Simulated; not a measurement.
## 1T (CdI2-type) ZrS2

Method: HSE06 (plane waves, PAW).

Settings: plane-wave cutoff 500 eV, 6×6×4 k mesh (along the axes of the cell as run), gaussian smearing 0.02 eV, scalar-relativistic PAW data made under PBE.

Cell: relaxed at this level.

```yaml
volume_per_atom: 25.78 Å³/atom
equilibrium_lattice_constant_a: 3.680 Å
c axis length: 6.595 Å
band_gap: 1.98 eV (on the SCF k mesh)
```

Measured, for comparison: band gap 1.7 eV (temperature not stated, no zero-point or thermal correction, fundamental, indirect, our sources range from 1.68 to 1.78; as tabulated in Rybak et al. (2022), arXiv:2210.12074); lattice constant a 3.662 Å (temperature not stated, no zero-point or thermal correction; as tabulated in Björkman (2014), arXiv:1406.2436); lattice parameter c 5.805 Å (temperature not stated, zero-point anharmonic expansion removed (computed with revB86b-DF2); no thermal correction; as tabulated in Björkman (2014), arXiv:1406.2436). Computed (rounded) less measured: lattice constant a +0.5 %, lattice parameter c +13.6 %.

Note: the cell comes from a level without a dispersion term, which matters for the spacing of layers, chains or molecules; the cell has widely spaced layers and the level no dispersion term, so their spacing and the moduli can rest on weak binding.

Spin–orbit coupling is not included.

Computing time: about 10 core-minutes (a rough figure).
